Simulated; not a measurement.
**HClF (doublet): correlated methods under varied settings at distance Cl1–H2 along a hydrogen transfer = 1.629 Å**

What do other methods and options give for HClF (doublet) at this geometry, and how long do they take?

Method: the settings change from run to run; program: unnamed code, Gaussian basis.

9 further runs of the same task are left out: 7 that didn't finish, 2 set aside as unsound or not needed.

**1. The geometry**

The geometry derives from fragments relaxed apart (PBE0/def2-TZVP) and kept rigid, so it is no stationary point. A hydrogen atom is moved between rigid fragments.

3 atoms, charge 0, spin multiplicity 2.

Atoms are counted from 1 here; the program's logs count them from 0.

Bond lengths: Cl1–H2 1.629 Å, H2–F3 1.163 Å. Angles: Cl1–H2–F3 180.0°.

**2. BCCD on ROHF/def2-SVP**

Contents of in.yaml:

```yaml
crystal:
  periodic: [false, false, false]
  atoms:
    - {symbol: Cl, position_ang: [0.000000, 0.000000, -1.473667]}
    - {symbol: H, position_ang: [0.000000, 0.000000, 0.155333]}
    - {symbol: F, position_ang: [0.000000, 0.000000, 1.318333]}
basis:
  gaussian: {orbitals: def2-SVP}
magnetization: {spin_polarized: false, initial_magnetization: 1}
hamiltonian: {pseudopotentials: {relativity: scalar}}
correlation: {method: bccd, electrons: valence, diis_vectors: 1}
```

Command:

```
$ dft run in.yaml --threads 1 --pin off --events-out ev --progress --plain --max-ram 2393MiB
```

Standard output:

```text
Functional definition: HF
  name "HF"
  cite "Fock, Z. Phys. 61, 126 (1930) doi:10.1007/BF01340294"
  parent pbe
  exchange = exact_x
  correlation = 0
341 factors; integrals over basis functions are off by at most 1.4e-3 eV
mean field evaluation 1: about -15250.4904 eV, gradient 3.1e1 eV
mean field evaluation 2: about -15250.4965 eV, gradient 3.1e1 eV
mean field evaluation 4: about -15251.7881 eV, gradient 1.8e1 eV
mean field evaluation 8: about -15252.4947 eV, gradient 1.6e-1 eV
mean field evaluation 16: about -15250.4902 eV, gradient 3.1e1 eV
mean field evaluation 32: about -15251.0769 eV, gradient 3.9e-3 eV
mean field evaluation 64: about -15252.4897 eV, gradient 2.4e-1 eV
mean field evaluation 96: about -15249.5634 eV, gradient 2.3e1 eV
mean field evaluation 128: about -15251.9110 eV, gradient 2.0e0 eV
mean field evaluation 160: about -15251.9843 eV, gradient 7.6e-1 eV
mean field evaluation 192: about -15249.6294 eV, gradient 1.5e1 eV
mean field -15252.49983129 eV, -560.5190302843 hartree, gradient 1.3e-6 eV, S^2 0.750000; 9 other end points of the search recorded, 0 dependent functions left out
mean field evaluation 224: about -15252.5769 eV, gradient 1.7e0 eV
mean field evaluation 256: about -15252.3366 eV, gradient 2.4e-3 eV
determinant -15252.49983129 eV, -560.5190302843 hartree, with singles and doubles -15261.95716759 eV, -560.8665809828 hartree
determinant -15251.99206866 eV, -560.5003703518 hartree, with singles and doubles -15261.75449813 eV, -560.8591330174 hartree
determinant -15251.07687909 eV, -560.4667377552 hartree, with singles and doubles -15259.76247902 eV, -560.7859276656 hartree
determinant -15252.49983129 eV, -560.5190302843 hartree, with singles and doubles -15261.95840431 eV, -560.8666264316 hartree
determinant -15251.99206866 eV, -560.5003703518 hartree, with singles and doubles -15261.75485513 eV, -560.8591461370 hartree
6 core orbitals not correlated: weight in the atoms' cores, before any rotation towards them, 1.000 or more for the frozen orbitals, at most 0.000 for the correlated occupied ones
reference -15252.49983129 eV, -560.5190302843 hartree; 8, 7 occupied and 23, 24 virtual orbitals, 341 factors
second order -8.84569049 eV of doubles, -0.07726741 eV of singles
cycle   1  -9.45019053 eV  change    8.4e-3 eV  update   6.7e-3
cycle   2  -9.44827855 eV  change    1.9e-3 eV  update   2.1e-3
cycle   3  -9.44843347 eV  change   -1.5e-4 eV  update   6.4e-4
cycle   4  -9.44799372 eV  change    4.4e-4 eV  update   3.2e-4
cycle   5  -9.44819373 eV  change   -2.0e-4 eV  update   2.7e-4
cycle   6  -9.44807767 eV  change    1.2e-4 eV  update   1.4e-4
cycle   7  -9.44809946 eV  change   -2.2e-5 eV  update   1.9e-4
cycle   8  -9.44809636 eV  change    3.1e-6 eV  update   1.8e-4
cycle   9  -9.44820392 eV  change   -1.1e-4 eV  update   1.8e-4
cycle  10  -9.44814937 eV  change    5.5e-5 eV  update   7.7e-5
cycle  11  -9.44815631 eV  change   -6.9e-6 eV  update   1.1e-4
cycle  12  -9.44815358 eV  change    2.7e-6 eV  update   1.0e-4
cycle  13  -9.44818607 eV  change   -3.2e-5 eV  update   1.0e-4
cycle  14  -9.44817543 eV  change    1.1e-5 eV  update   6.4e-5
cycle  15  -9.44818224 eV  change   -6.8e-6 eV  update   7.1e-5
cycle  16  -9.44817903 eV  change    3.2e-6 eV  update   6.3e-5
cycle  17  -9.44818088 eV  change   -1.9e-6 eV  update   6.6e-5
cycle  18  -9.44818983 eV  change   -9.0e-6 eV  update   6.8e-5
cycle  19  -9.44817850 eV  change    1.1e-5 eV  update   5.3e-5
cycle  20  -9.44818009 eV  change   -1.6e-6 eV  update   6.5e-5
cycle  21  -9.44819835 eV  change   -1.8e-5 eV  update   6.6e-5
cycle  22  -9.44818955 eV  change    8.8e-6 eV  update   3.9e-5
cycle  23  -9.44819067 eV  change   -1.1e-6 eV  update   4.9e-5
cycle  24  -9.44820591 eV  change   -1.5e-5 eV  update   4.8e-5
cycle  25  -9.44820111 eV  change    4.8e-6 eV  update   3.2e-5
cycle  26  -9.44820065 eV  change    4.6e-7 eV  update   3.9e-5
cycle  27  -9.44820743 eV  change   -6.8e-6 eV  update   3.8e-5
cycle  28  -9.44820450 eV  change    2.9e-6 eV  update   3.0e-5
cycle  29  -9.44820524 eV  change   -7.4e-7 eV  update   3.4e-5
cycle  30  -9.44820893 eV  change   -3.7e-6 eV  update   3.2e-5
cycle  31  -9.44820865 eV  change    2.8e-7 eV  update   2.8e-5
cycle  32  -9.44821228 eV  change   -3.6e-6 eV  update   3.0e-5
cycle  33  -9.44820817 eV  change    4.1e-6 eV  update   2.4e-5
cycle  34  -9.44820859 eV  change   -4.1e-7 eV  update   2.9e-5
cycle  35  -9.44821730 eV  change   -8.7e-6 eV  update   2.9e-5
cycle  36  -9.44821251 eV  change    4.8e-6 eV  update   1.8e-5
Total energy: -15261.94804380 eV, -560.8662456898 hartree
Relativity: scalar
```

It took 3 s on 1 thread of Arm Neoverse V1, shared host.

From the report: correlation -9.4482 eV; largest double amplitude 0.04.

**3. CISDTQ/STO-3G**

Contents of in.yaml:

```yaml
crystal:
  periodic: [false, false, false]
  atoms:
    - {symbol: Cl, position_ang: [0.000000, 0.000000, -1.473667]}
    - {symbol: H, position_ang: [0.000000, 0.000000, 0.155333]}
    - {symbol: F, position_ang: [0.000000, 0.000000, 1.318333]}
basis:
  gaussian: {orbitals: STO-3G, fitting: {mean_field: def2-universal-jkfit}}
magnetization: {spin_polarized: false, initial_magnetization: 1}
correlation: {active_space: {ras: {orbitals: [7, 1, 1], electrons: 15, max_holes: 4, max_particles: 4}, fixed_orbitals: true}}
```

Same command.

Standard output:

```text
Functional definition: HF
  name "HF"
  cite "Fock, Z. Phys. 61, 126 (1930) doi:10.1007/BF01340294"
  parent pbe
  exchange = exact_x
  correlation = 0
223 factors; integrals over basis functions are off by at most 9.1e-3 eV
mean field evaluation 1: about -15046.8869 eV, gradient 1.8e1 eV
mean field evaluation 2: about -15045.2142 eV, gradient 3.1e1 eV
mean field evaluation 4: about -15048.3945 eV, gradient 1.1e1 eV
mean field evaluation 8: about -15049.0288 eV, gradient 2.8e-1 eV
mean field evaluation 16: about -15049.6223 eV, gradient 2.0e-2 eV
mean field evaluation 32: about -15049.6224 eV, gradient 9.6e-4 eV
mean field evaluation 64: about -15049.0103 eV, gradient 9.5e-1 eV
mean field evaluation 96: about -15050.0338 eV, gradient 7.4e-7 eV
mean field -15050.03378916 eV, -553.0785404723 hartree, gradient 7.4e-7 eV, S^2 0.750000; 11 other end points of the search recorded, 0 dependent functions left out
reference -15050.03378916 eV, -553.0785404723 hartree; 14, 13 occupied and 1, 2 virtual orbitals, 223 factors
state -15051.23732384 eV, -553.1227695562 hartree
Total energy: -15051.23732384 eV, -553.1227695562 hartree
```

Run time: 0.27 s. Hardware: 1 thread of Arm Neoverse V1, shared host.

From the report: 100 determinants.

**4. CCSD(T) on UHF/cc-pVDZ**

Contents of in.yaml:

```yaml
crystal:
  periodic: [false, false, false]
  atoms:
    - {symbol: Cl, position_ang: [0.000000, 0.000000, -1.473667]}
    - {symbol: H, position_ang: [0.000000, 0.000000, 0.155333]}
    - {symbol: F, position_ang: [0.000000, 0.000000, 1.318333]}
basis:
  gaussian: {orbitals: cc-pVDZ}
magnetization: {spin_polarized: true, initial_magnetization: 1}
correlation: {method: ccsd_t, electrons: outside_noble_gas}
accuracy: high
```

The command is unchanged.

Standard output:

```text
Functional definition: HF
  name "HF"
  cite "Fock, Z. Phys. 61, 126 (1930) doi:10.1007/BF01340294"
  parent pbe
  exchange = exact_x
  correlation = 0
674 factors; integrals over basis functions are off by at most 3.6e-9 eV
mean field evaluation 1: about -15220.7782 eV, gradient 2.2e1 eV
mean field evaluation 2: about -15220.7850 eV, gradient 2.2e1 eV
mean field evaluation 4: about -15222.8465 eV, gradient 1.7e0 eV
mean field evaluation 8: about -15222.8836 eV, gradient 2.2e-1 eV
mean field evaluation 16: about -15222.8846 eV, gradient 2.7e-8 eV
mean field evaluation 32: about -15219.9296 eV, gradient 2.1e1 eV
mean field evaluation 64: about -15222.6816 eV, gradient 2.3e-8 eV
mean field evaluation 96: about -15221.5769 eV, gradient 2.9e0 eV
mean field evaluation 128: about -15222.8846 eV, gradient 3.6e-3 eV
mean field evaluation 160: about -15222.6816 eV, gradient 2.0e-2 eV
mean field evaluation 192: about -15221.6851 eV, gradient 1.1e-3 eV
mean field -15222.88462167 eV, -559.4306914047 hartree, gradient 2.5e-8 eV, S^2 0.756657; 9 other end points of the search recorded, 0 dependent functions left out
determinant -15222.88462167 eV, -559.4306914047 hartree, with singles and doubles -15232.28362713 eV, -559.7760984843 hartree
determinant -15222.68161707 eV, -559.4232311230 hartree, with singles and doubles -15232.17492626 eV, -559.7721038009 hartree
determinant -15221.68511571 eV, -559.3866103736 hartree, with singles and doubles -15230.40397622 eV, -559.7070225875 hartree
determinant -15221.08389671 eV, -559.3645159827 hartree, with singles and doubles -15231.79386181 eV, -559.7580999406 hartree
determinant -15222.88462167 eV, -559.4306914047 hartree, with singles and doubles -15232.28611314 eV, -559.7761898437 hartree
determinant -15222.68161707 eV, -559.4232311230 hartree, with singles and doubles -15232.17621915 eV, -559.7721513137 hartree
determinant -15221.08389671 eV, -559.3645159827 hartree, with singles and doubles -15232.18276750 eV, -559.7723919612 hartree
6 core orbitals not correlated: weight in the atoms' cores, before any rotation towards them, 1.000 or more for the frozen orbitals, at most 0.000 for the correlated occupied ones
reference -15222.88462167 eV, -559.4306914047 hartree; 8, 7 occupied and 23, 24 virtual orbitals, 674 factors
second order -8.85015606 eV of doubles, -0.00000000 eV of singles
cycle   1  -9.40148804 eV  change    3.4e-6 eV  update   1.5e-6
cycle   2  -9.40148803 eV  change    6.6e-9 eV  update   7.8e-7
cycle   3  -9.40148767 eV  change    3.6e-7 eV  update   4.6e-7
cycle   4  -9.40148744 eV  change    2.3e-7 eV  update   1.6e-7
cycle   5  -9.40148742 eV  change    2.4e-8 eV  update   8.7e-8
cycle   6  -9.40148744 eV  change   -2.1e-8 eV  update   6.4e-8
cycle   7  -9.40148741 eV  change    2.9e-8 eV  update   4.9e-8
cycle   8  -9.40148741 eV  change   -3.3e-9 eV  update   4.3e-8
cycle   9  -9.40148742 eV  change   -9.8e-9 eV  update   2.7e-8
cycle  10  -9.40148741 eV  change    9.0e-9 eV  update   1.7e-8
cycle  11  -9.40148707 eV  change    3.4e-7 eV  update   5.3e-8
cycle  12  -9.40148706 eV  change    1.7e-8 eV  update   1.4e-8
cycle  13  -9.40148705 eV  change    2.0e-9 eV  update   4.5e-9
cycle  14  -9.40148705 eV  change  -3.7e-10 eV  update   2.1e-9
cycle  15  -9.40148705 eV  change   5.4e-12 eV  update  7.3e-10
perturbative correction -0.12610188 eV, -0.0046341587 hartree
Total energy: -15232.41221061 eV, -559.7808238400 hartree
```

Run time: 6 s. Hardware: 1 thread of Arm Neoverse V1, shared host.

From the report: ⟨S²⟩ of the determinant 0.757 (pure doublet: 0.75); correlation -9.5276 eV; T1 0.014; largest double amplitude 0.04.

**5. CCSD on UHF/cc-pVDZ**

Edit in.yaml of step 4 so:

```diff
@@ -7,5 +7,6 @@
 basis:
-  gaussian: {orbitals: cc-pVDZ}
+  gaussian: {orbitals: cc-pVDZ, point_charges: [{charge: 0.50, position_ang: [3.928, 0.192, 0.852]}]}
 magnetization: {spin_polarized: true, initial_magnetization: 1}
-correlation: {method: ccsd_t, electrons: outside_noble_gas}
-accuracy: high
+correlation: {method: ccsd, electrons: outside_noble_gas}
+scf: {omitted_lower_state_checks: [cluster_reference]}
+output: {forces: true}
```

Same command.

Standard output:

```text
Functional definition: HF
  name "HF"
  cite "Fock, Z. Phys. 61, 126 (1930) doi:10.1007/BF01340294"
  parent pbe
  exchange = exact_x
  correlation = 0
these checks for a lower state are left out or cut short: cluster_reference
367 factors; integrals over basis functions are off by at most 1.7e-3 eV
mean field evaluation 1: about -15220.8459 eV, gradient 2.2e1 eV
mean field evaluation 2: about -15220.8530 eV, gradient 2.2e1 eV
mean field evaluation 4: about -15222.9182 eV, gradient 1.7e0 eV
mean field evaluation 8: about -15222.9554 eV, gradient 2.1e-1 eV
mean field evaluation 16: about -15222.9564 eV, gradient 2.1e-6 eV
mean field evaluation 32: about -15222.9381 eV, gradient 9.0e-2 eV
mean field evaluation 64: about -15222.9187 eV, gradient 6.3e-1 eV
mean field evaluation 96: about -15221.4411 eV, gradient 3.2e0 eV
mean field -15222.95642939 eV, -559.4333302898 hartree, gradient 2.2e-6 eV, S^2 0.756673; 11 other end points of the search recorded, 0 dependent functions left out
6 core orbitals not correlated: weight in the atoms' cores, before any rotation towards them, 1.000 or more for the frozen orbitals, at most 0.000 for the correlated occupied ones
reference -15222.95642939 eV, -559.4333302898 hartree; 8, 7 occupied and 23, 24 virtual orbitals, 367 factors
second order -8.84875320 eV of doubles, -0.00000000 eV of singles
cycle   1  -9.17543047 eV  change   -3.3e-1 eV  update   5.4e-2
cycle   2  -9.35283038 eV  change   -1.8e-1 eV  update   1.6e-2
cycle   3  -9.39319717 eV  change   -4.0e-2 eV  update   1.2e-2
cycle   4  -9.39735788 eV  change   -4.2e-3 eV  update   4.9e-3
cycle   5  -9.39673911 eV  change    6.2e-4 eV  update   5.0e-3
cycle   6  -9.39790658 eV  change   -1.2e-3 eV  update   3.8e-3
cycle   7  -9.39853281 eV  change   -6.3e-4 eV  update   1.6e-3
cycle   8  -9.39875425 eV  change   -2.2e-4 eV  update   4.5e-4
cycle   9  -9.39882634 eV  change   -7.2e-5 eV  update   1.2e-4
cycle  10  -9.39880255 eV  change    2.4e-5 eV  update   4.5e-5
cycle  11  -9.39881236 eV  change   -9.8e-6 eV  update   2.1e-5
cycle  12  -9.39881818 eV  change   -5.8e-6 eV  update   8.1e-6
cycle  13  -9.39881697 eV  change    1.2e-6 eV  update   3.1e-6
cycle  14  -9.39881766 eV  change   -6.9e-7 eV  update   1.0e-6
cycle  15  -9.39881739 eV  change    2.7e-7 eV  update   2.8e-7
cycle  16  -9.39881739 eV  change   -1.8e-9 eV  update   9.0e-8
cycle  17  -9.39881738 eV  change    9.9e-9 eV  update   3.8e-8
cycle  18  -9.39881735 eV  change    3.1e-8 eV  update   2.0e-8
the calculation of the forces begins
Total energy: -15232.35524674 eV, -559.7787304566 hartree
Atom 0 at     0.000000     0.000000    -1.473667 Å, force    -0.039592    -0.001935    -1.630773 eV/Å
Atom 1 at     0.000000     0.000000     0.155333 Å, force    -0.137018    -0.006698     6.642537 eV/Å
Atom 2 at     0.000000     0.000000     1.318333 Å, force     0.221979     0.010850    -5.085860 eV/Å
Dipole moment:    -0.024268    -0.001186    -0.842366 e Å
Checks for a lower state left out: cluster_reference
```

Wall time 10 s (1 thread of Arm Neoverse V1, shared host).

From the report: ⟨S²⟩ of the determinant 0.757 (pure doublet: 0.75); correlation -9.3988 eV; T1 0.013; largest double amplitude 0.04.

**6. NEVPT2(9,6)/STO-3G**

Contents of in.yaml:

```yaml
crystal:
  periodic: [false, false, false]
  atoms:
    - {symbol: Cl, position_ang: [0.000000, 0.000000, -1.473667]}
    - {symbol: H, position_ang: [0.000000, 0.000000, 0.155333]}
    - {symbol: F, position_ang: [0.000000, 0.000000, 1.318333]}
basis:
  gaussian: {orbitals: STO-3G}
magnetization: {spin_polarized: false, initial_magnetization: 1}
correlation: {method: sc_nevpt2, electrons: all, active_space: {window: {electrons: 9, orbitals: 6}}}
output: {forces: true}
```

The command is unchanged.

Standard output:

```text
Functional definition: HF
  name "HF"
  cite "Fock, Z. Phys. 61, 126 (1930) doi:10.1007/BF01340294"
  parent pbe
  exchange = exact_x
  correlation = 0
170 factors; integrals over basis functions are off by at most 2.1e-5 eV
mean field evaluation 1: about -15046.8434 eV, gradient 1.8e1 eV
mean field evaluation 2: about -15046.8664 eV, gradient 1.8e1 eV
mean field evaluation 4: about -15048.0236 eV, gradient 1.4e1 eV
mean field evaluation 8: about -15049.0189 eV, gradient 1.2e0 eV
mean field evaluation 16: about -15049.0205 eV, gradient 6.2e-7 eV
mean field evaluation 32: about -15050.0245 eV, gradient 1.5e-1 eV
mean field evaluation 64: about -15049.6135 eV, gradient 5.9e-2 eV
mean field evaluation 96: about -15050.0247 eV, gradient 1.7e-2 eV
mean field evaluation 128: about -15047.9859 eV, gradient 1.4e1 eV
mean field -15050.02470075 eV, -553.0782064795 hartree, gradient 1.1e-6 eV, S^2 0.750000; 11 other end points of the search recorded, 0 dependent functions left out
reference -15050.02470075 eV, -553.0782064795 hartree; 14, 13 occupied and 1, 2 virtual orbitals, 170 factors
state -15051.21605373 eV, -553.1219878939 hartree
state -15051.21605373 eV, -553.1219878939 hartree; corrected -15051.22301018 eV, -553.1222435388 hartree
the calculation of the forces begins
Total energy: -15051.22301018 eV, -553.1222435388 hartree
Atom 0 at     0.000000     0.000000    -1.473667 Å, force     0.000000     0.000000     0.357731 eV/Å
Atom 1 at     0.000000     0.000000     0.155333 Å, force    -0.000000    -0.000000     1.046846 eV/Å
Atom 2 at     0.000000     0.000000     1.318333 Å, force    -0.000000     0.000000    -1.404578 eV/Å
Dipole moment:    -0.000000    -0.000000     0.124985 e Å
```

It took 0.75 s on 1 thread of Arm Neoverse V1, shared host.

From the report: 55 determinants; active occupations 2.00, 2.00, 2.00, 1.93, 1.00, 0.07.

[end of part 1 of 2]
